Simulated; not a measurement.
**AlSiH (singlet): inputs that go wrong at distance Al2–H3 = 1.712 Å**

2 inputs are run for AlSiH (singlet) as typed; the log has to tell whether the result can be used and what must change.

Program: an electronic-structure code, Gaussian basis. Level of theory: the settings change from run to run. These are calculated values, not measurements.

24 further runs of the same task are left out: 17 that didn't finish, 7 set aside as unsound or not needed.

### 1 The system

The geometry derives from a PBE0/def2-TZVP stationary point (not a proven minimum). One bond is set to the value named and the two fragments are kept rigid.

3 atoms, charge 0, spin multiplicity 1.

Atoms are counted from 1 here; the program's logs count them from 0.

Bond lengths: Si1–Al2 2.354 Å, Al2–H3 1.712 Å. Angles: Si1–Al2–H3 180.0°.

### 2 Try 1

in.yaml

```yaml
crystal:
  periodic: [false, false, false]
  atoms:
    - {symbol: Si, position_ang: [0.000000, 0.000000, 2.139869]}
    - {symbol: Al, position_ang: [0.000000, 0.000000, -0.213935]}
    - {symbol: H, position_ang: [0.000000, 0.000000, -1.925935]}
basis:
  gaussian: {orbitals: cc-pVTZ-DK}
magnetization: {spin_polarized: false}
hamiltonian: {xc: {name: PBE}}
correlation: {method: sc_nevpt2, electrons: outside_noble_gas}
output: {forces: true}
```

Run with:

```console
dft run in.yaml --threads 1 --pin off --events-out ev --progress --plain --max-ram 2393MiB
```

The log of the run:

```text
Error: this correlation method needs an active space: name one as the reference
```

Wall time 0.03 s (1 thread of Arm Neoverse V2, shared host).

**Diagnosis.** The run was refused. This method needs an active space and has none. Fix: add an active_space block.

### 3 Try 2

in.yaml

```yaml
crystal:
  periodic: [false, false, false]
  atoms:
    - {symbol: Si, position_ang: [0.300000, 0.000000, -0.213935]}
    - {symbol: Al, position_ang: [0.000000, 0.000000, -0.213935]}
    - {symbol: H, position_ang: [0.000000, 0.000000, -1.925935]}
basis:
  gaussian: {orbitals: "6-31G*"}
magnetization: {spin_polarized: true, initial_magnetization: 0}
correlation: {method: ccsd, electrons: all}
accuracy: high
```

Same command.

The log of the run, cut to the lines that bear on the results:

```text
Functional definition: HF
  name "HF"
  cite "Fock, Z. Phys. 61, 126 (1930) doi:10.1007/BF01340294"
  parent pbe
[...]
616 factors; integrals over basis functions are off by at most 3.2e-9 eV
[...]
mean field -12492.93886129 eV, -459.1070351344 hartree, gradient 1.8e-8 eV, S^2 0.000000; 4 other end points of the search recorded, 0 dependent functions left out
determinant -12492.93886129 eV, -459.1070351344 hartree, with singles and doubles -12497.87873058 eV, -459.2885719824 hartree
determinant -12489.76941915 eV, -458.9905602840 hartree, with singles and doubles -12494.37724363 eV, -459.1598947104 hartree
reference -12492.93886129 eV, -459.1070351344 hartree; 14, 14 occupied and 26, 26 virtual orbitals, 616 factors
second order -4.47624693 eV of doubles, -0.00000000 eV of singles
cycle   1  -4.94012598 eV  change   -2.6e-4 eV  update   2.2e-3
[...]
cycle  19  -4.94125807 eV  change   8.5e-10 eV  update   2.7e-9
Total energy: -12497.88011936 eV, -459.2886230190 hartree
```

It took 5 s on 1 thread of Arm Neoverse V2, shared host.

Diagnosis: The run converged, which proves nothing about the input. One atom lies on top of another. The shortest distance is 0.30 Å, against 1.71 Å in the geometry of step 1. Its energy belongs to another geometry. Fix: restore its position.

### 4 How the runs ended

```csv
try,level,ended,cause,time
1,'sc_nevpt2'/cc-pVTZ-DK,refused,this method needs an active space and has none,0.03 s
2,CCSD on UHF/6-31G*,converged,one atom lies on top of another,5 s
```

1 refused, 1 converged. The input that converges on a wrong geometry or spin is the dangerous one: no error points at it, so geometry and ⟨S²⟩ have to be checked.
